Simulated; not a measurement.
**AlH2− (singlet): trial inputs and their diagnosis at a displaced geometry (v2)**

3 inputs are run for AlH2− (singlet) as typed; the log has to tell whether the result can be used and what must change.

Program: an electronic-structure code, Gaussian basis. Level of theory: the settings change from run to run. These are calculated values, not measurements.

9 further runs of the same task are left out: 4 that didn't finish, 5 set aside as unsound or not needed.

## 1. The system

The geometry is a PBE0/def2-TZVPD stationary point (not a proven minimum) with its atoms shifted at random (size 0.100 Å).

3 atoms, charge -1, spin multiplicity 1.

Atoms are counted from 1 here; the program's logs count them from 0.

Bond lengths: Al1–H2 1.702 Å, Al1–H3 1.685 Å. Angles: H2–Al1–H3 93.1°.

As a file:

```
atom     x (Å)     y (Å)     z (Å)
 Al1   0.00880  -0.08050  -0.00052
  H2  -0.15608   1.09371  -1.22181
  H3  -0.07945   1.06129   1.23577
```

## 2. Try 1

in.yaml

```yaml
crystal:
  periodic: [false, false, false]
  atoms:
    - {symbol: Al, position_ang: [0.008799, -0.080504, -0.000522]}
    - {symbol: H, position_ang: [-0.156076, 1.093710, -1.221809]}
    - {symbol: H, position_ang: [-0.079455, 1.061287, 1.235772]}
basis:
  gaussian: {orbitals: cc-pVDZ}
total_charge: -1
correlation: {method: fic_mrcisd_q, electrons: all, active_space: {window: {electrons: 2, orbitals: 2}}}
magnetization: {spin_polarized: true, initial_magnetization: 0}
```

Run with:

```
> dft run in.yaml --threads 1 --pin off --events-out ev --progress --plain --max-ram 2393MiB
```

Standard output:

```text
Error: invalid value for `correlation.active_space`: it starts from restricted Hartree–Fock orbitals; set hamiltonian.xc: hf without magnetization.spin_polarized
```

It took 0.06 s on 1 thread of Intel Xeon at 2.50GHz, shared host.

What is wrong: The run was refused. An active space is asked on unrestricted orbitals. Fix: drop spin_polarized: true.

## 3. Try 2

in.yaml

```yaml
crystal:
  periodic: [false, false, false]
  atoms:
    - {symbol: Al, position_ang: [0.008799, -0.080504, -0.000522]}
    - {symbol: H, position_ang: [-0.156076, 1.093710, -1.221809]}
    - {symbol: H, position_ang: [-0.079455, 1.061287, 1.235772]}
basis:
  gaussian: {orbitals: STO-3G}
total_charge: -1
correlation: {active_space: {window: {electrons: 2, orbitals: 2}, states: [{multiplicity: 1, weights: []}]}}
```

Same command.

Standard output:

```text
Error: set 0 has no weights, but each of its states needs one positive weight
```

Wall time 0.13 s (1 thread of Intel Xeon at 2.50GHz, shared host).

**Diagnosis.** The run was refused. The list of states asked for (weights, spin or count) can't be met. To mend it, mend what the message names.

## 4. Try 3

in.yaml

```yaml
crystal:
  periodic: [false, false, false]
  atoms:
    - {symbol: Al, position_ang: [0.008799, -0.080504, -0.000522]}
    - {symbol: H, position_ang: [-0.156076, 1.093710, -1.221809]}
    - {symbol: H, position_ang: [-0.079455, 1.061287, 1.235772]}
basis:
  gaussian: {orbitals: def2-SVPD}
total_charge: -1
correlation: {active_space: {ras: {orbitals: [3, 0, 32], electrons: 7, max_holes: 2, max_particles: 2}, fixed_orbitals: true}}
output: {forces: true}
```

Launched as before.

Standard output:

```text
Functional definition: HF
  name "HF"
  cite "Fock, Z. Phys. 61, 126 (1930) doi:10.1007/BF01340294"
  parent pbe
  exchange = exact_x
  correlation = 0
370 factors; integrals over basis functions are off by at most 1.1e-3 eV
mean field evaluation 1: about -6610.4138 eV, gradient 7.9e0 eV
mean field evaluation 2: about -6610.4146 eV, gradient 7.9e0 eV
mean field evaluation 4: about -6610.8480 eV, gradient 5.7e-1 eV
mean field evaluation 8: about -6610.8533 eV, gradient 1.5e-3 eV
mean field -6610.85329444 eV, -242.9443775734 hartree, gradient 1.0e-6 eV, S^2 0.000000; 0 other end points of the search recorded, 0 dependent functions left out
reference -6610.85329444 eV, -242.9443775734 hartree; 8, 8 occupied and 32, 32 virtual orbitals, 370 factors
Error: 7 electrons in 35 orbitals form no window around the highest filled level of the reference
```

Run time: 0.76 s. Hardware: 1 thread of Intel Xeon at 2.50GHz, shared host.

Diagnosis: The run stopped with an error. The electron count of the restricted space is wrong. Cure: count the correlated electrons again.

## 5. How the runs ended

| try | level | ended | cause | time |
| --- | --- | --- | --- | --- |
| 1 | MRCISD+Q(2,2)/cc-pVDZ | refused | an active space is asked on unrestricted orbitals | 0.06 s |
| 2 | CASSCF(2,2)/STO-3G | refused | the list of states asked for (weights, spin or count) can't be met | 0.13 s |
| 3 | CISD/def2-SVPD | stopped by an error | the electron count of the restricted space is wrong | 0.76 s |

2 refused, 1 stopped by an error.
